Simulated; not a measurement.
Cubic perovskite BaTiO₃ (cubic high-temperature phase), treated with PBEsol (plane waves, PAW).

Numerical settings: plane-wave cutoff 520 eV, 8×8×8 k mesh, Fermi–Dirac smearing 0.01 eV, no spin polarisation, scalar-relativistic PAW data made under PBE.

The volume scan:

```json
[
 {"V (Å³/atom)": "11.763", "E − E_lowest (meV/atom)": "28.36"},
 {"V (Å³/atom)": "12.013", "E − E_lowest (meV/atom)": "12.13"},
 {"V (Å³/atom)": "12.263", "E − E_lowest (meV/atom)": "2.92"},
 {"V (Å³/atom)": "12.513", "E − E_lowest (meV/atom)": "0.00"},
 {"V (Å³/atom)": "12.764", "E − E_lowest (meV/atom)": "2.71"},
 {"V (Å³/atom)": "13.014", "E − E_lowest (meV/atom)": "10.47"},
 {"V (Å³/atom)": "13.264", "E − E_lowest (meV/atom)": "22.75"}
]
```

Task: Fit the third-order Birch–Murnaghan equation and give B0 and B′.

Result: V0 = 12.513 Å³/atom, B0 = 180 GPa, B′ = 4.5 (fit to the energies at full precision).

Measured, for comparison: bulk modulus 162 GPa (temperature not stated, no zero-point or thermal correction, sources range from 162 to 173; as tabulated in Matsushita et al. (2011), arXiv:1104.2769). Computed less measured: bulk modulus +11 % (+4.0 % to +11 % over the range).

Note: the relaxation could not lower the start's symmetry, so the cell can be a saddle point above a distorted one.

Spin–orbit coupling is not included.

Static lattice: no zero-point or thermal effects.
